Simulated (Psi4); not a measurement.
**UTPSSh/cc-pVTZ run of NCO (SMILES [N]=C=O)**

Aim: the vertical doublet–quartet gap of NCO at UTPSSh/cc-pVTZ, from 2 runs. 

Program for the calculation: Psi4 1.11.

**The experiment to reproduce.**

NIST CCCBDB quotes, for the gas: dipole moment 0.64 D.

How close the calculation comes is told below.

### Step 1. Starting point

NCO: 3 atoms, total charge 0, spin state doublet. SMILES: `[N]=C=O`. The shape is that of a PBE0-D4/def2-TZVP optimisation.

Bond lengths: N1–C2 1.222 Å, C2–O3 1.171 Å. Angles: N1–C2–O3 180.0°.

### Step 2. Energy and gradient at UTPSSh/cc-pVTZ

Contents of calc.in:

```
memory 1600 MB

molecule geom {
  0 2
  N      0.968200     0.423100     0.579200
  C     -0.013800    -0.006000    -0.008300
  O     -0.954400    -0.417100    -0.571000
  symmetry c1
  no_reorient
  no_com
}

set reference uks
set puream true
set e_convergence 1e-09
set d_convergence 1e-08
set scf_type pk
set dft_radial_points 99
set dft_spherical_points 590
set maxiter 100

result, w = gradient('tpssh/cc-pVTZ', return_wfn=True)
```

The run is started by

```console
$ psi4 -i calc.in -o calc.out -n 1
```

calc.out:

```text
[...]
  Running in c1 symmetry.
[...]
  Nuclear repulsion =   52.268880456139925
[...]
  Multiplicity = 2
[...]
  Nalpha       = 11
  Nbeta        = 10
[...]
    Number of basis functions: 90
[...]
   @UKS iter   1:  -167.96678255182368   -3.96483e-01   5.71921e-03 ADIIS/DIIS
[...]
   @UKS iter  12:  -168.06907969286465   -6.99174e-12   8.20960e-09 DIIS
[...]
   @S^2 Observed:                7.613474795E-01
[...]
    Orbital Energies [Eh]
    ---------------------
    Alpha Occupied:
       1A    -19.169221     2A    -14.325943     3A    -10.263564
       4A     -1.140299     5A     -0.942256     6A     -0.547600
       7A     -0.503082     8A     -0.479045     9A     -0.419999
      10A     -0.356301    11A     -0.315266
    Alpha Virtual:
      12A      0.004031    13A      0.027235    14A      0.055144
      15A      0.219261    16A      0.260685    17A      0.269271
      18A      0.332227    19A      0.431489    20A      0.458295
      21A      0.475493    22A      0.507820    23A      0.566931
      24A      0.567230    25A      0.672705    26A      0.686465
[...]
  @UKS Final Energy:  -168.06907969286465
   => Energetics <=
    Nuclear Repulsion Energy =             52.2688804561399252
    One-Electron Energy =                -331.3717336885952136
    Two-Electron Energy =                 129.8699976426049716
    DFT Exchange-Correlation Energy =     -18.8362241030143345
    Empirical Dispersion Energy =           0.0000000000000000
    VV10 Nonlocal Energy =                  0.0000000000000000
    Total Energy =                       -168.0690796928646478
[...]
 Multipole Moments:
 ------------------------------------------------------------------------------------
     Multipole            Electronic (a.u.)      Nuclear  (a.u.)        Total (a.u.)
 ------------------------------------------------------------------------------------
 L = 1.  Multiply by 2.5417464519 to convert [e a0] to [Debye]
 Dipole X            :          1.5317734           -1.7774764           -0.2457030
 Dipole Y            :          0.6695407           -0.7768664           -0.1073257
 Dipole Z            :          0.9176619           -1.0646717           -0.1470098
 Magnitude           :                                                    0.3057788
[...]
  -Total Gradient:
     Atom            X                  Y                   Z
    ------   -----------------  -----------------  -----------------
       1       -0.007172785880    -0.003137758862    -0.004290027739
       2       -0.006181833947    -0.002695369220    -0.003700458704
       3        0.013354005790     0.005832863344     0.007990117831
[...]
```

It took 25 s on 1 thread of Intel Xeon 6975P-C (Granite Rapids), shared host; peak memory 0.83 GiB.

### Step 3. The quartet: a single-point energy at UTPSSh/cc-pVTZ

Contents of cno.py:

```python
import psi4

psi4.set_memory(1600000000)
psi4.set_num_threads(1)
psi4.set_output_file('psi4.out', False)

m = psi4.geometry("""
0 4
N      1.82963283     0.79954312     1.09452937
C     -0.02607822    -0.01133836    -0.01568473
O     -1.80355461    -0.78820477    -1.07903362
units bohr
symmetry c1
""")

psi4.set_options({
    'basis': 'cc-pVTZ',
    'reference': 'uks',
    'puream': True,
    'e_convergence': 1e-09,
    'd_convergence': 1e-08,
    'scf_type': 'pk',
    'dft_radial_points': 99,
    'dft_spherical_points': 590,
    'maxiter': 100,
})

e, wfn = psi4.energy("TPSSH", molecule=m, return_wfn=True)
psi4.oeprop(wfn, "LOWDIN_CHARGES", "WIBERG_LOWDIN_INDICES", "MULLIKEN_CHARGES")
print('E =', round(e, 9))
```

The run is started by

```console
$ python cno.py
```

psi4.out, cut to the lines that bear on the results:

```text
[...]
  Running in c1 symmetry.
[...]
  Nuclear repulsion =   52.268880537421687
[...]
  Multiplicity = 4
[...]
  Nalpha       = 12
  Nbeta        = 9
[...]
    Number of basis functions: 90
[...]
   @UKS iter   1:  -167.74734012933104   -1.77041e-01   4.85835e-03 DIIS/ADIIS
[...]
   @UKS iter  13:  -167.82886578829888   -5.96856e-13   4.04645e-09 DIIS
[...]
   @S^2 Observed:                3.767777969E+00
[...]
  @UKS Final Energy:  -167.82886578829888
   => Energetics <=
    Nuclear Repulsion Energy =             52.2688805374216869
    One-Electron Energy =                -331.2230022234997477
    Two-Electron Energy =                 130.0240965889142046
    DFT Exchange-Correlation Energy =     -18.8988406911350317
    Empirical Dispersion Energy =           0.0000000000000000
    VV10 Nonlocal Energy =                  0.0000000000000000
    Total Energy =                       -167.8288657882988844
[...]
 Multipole Moments:
 ------------------------------------------------------------------------------------
     Multipole            Electronic (a.u.)      Nuclear  (a.u.)        Total (a.u.)
 ------------------------------------------------------------------------------------
 L = 1.  Multiply by 2.5417464519 to convert [e a0] to [Debye]
 Dipole X            :         -0.0001942           -0.0000003           -0.0001946
 Dipole Y            :          0.0001058            0.0000002            0.0001060
 Dipole Z            :         -0.0142591           -0.0091017           -0.0233608
 Magnitude           :                                                    0.0233619
[...]
  Mulliken Charges: (a.u.)
   Center  Symbol    Alpha    Beta     Spin     Total
       1     N     4.29100  2.66364  1.62735  0.04536
       2     C     3.32062  2.68316  0.63746 -0.00377
       3     O     4.38838  3.65320  0.73518 -0.04158
   Total alpha = 12.00000, Total beta =  9.00000, Total charge = -0.00000
  Lowdin Charges: (a.u.)
   Center  Symbol    Alpha    Beta     Spin     Total
       1     N     4.12624  2.62329  1.50295  0.25047
       2     C     3.69865  2.90716  0.79149 -0.60581
       3     O     4.17511  3.46955  0.70556  0.35534
[...]
```

Standard output:

```text
E = -167.828865788
```

Run time: 20 s. Hardware: 1 thread of Intel Xeon 6975P-C (Granite Rapids), shared host; peak memory 0.83 GiB.

### Step 4. Summary of results

Level: UTPSSh/cc-pVTZ.

| quantity | value |
| --- | --- |
| doublet: total energy | -168.06908 Eh |
| doublet: dipole moment | 0.78 D |
| doublet: HOMO energy (highest over α and β) | -8.21 eV |
| doublet: LUMO energy (lowest over α and β) | -6.37 eV |
| doublet: ⟨S²⟩ | 0.761 |
| doublet: largest force on an atom | 0.855 eV/Å |
| quartet: total energy | -167.82887 Eh |
| quartet: dipole moment | 0.06 D |
| quartet: HOMO energy (highest over α and β) | -1.51 eV |
| quartet: ⟨S²⟩ | 3.768 |
| vertical energy of the quartet above the doublet | 6.537 eV |

At this shape the quartet lies 6.54 eV (631 kJ/mol) above the doublet. The largest force (doublet) is 0.85 eV/Å: the shape isn't a stationary point for this species at this level. Experiment gives 0.64 D for the dipole moment (NIST CCCBDB), so the computed value is 0.14 D (21 %) too high.
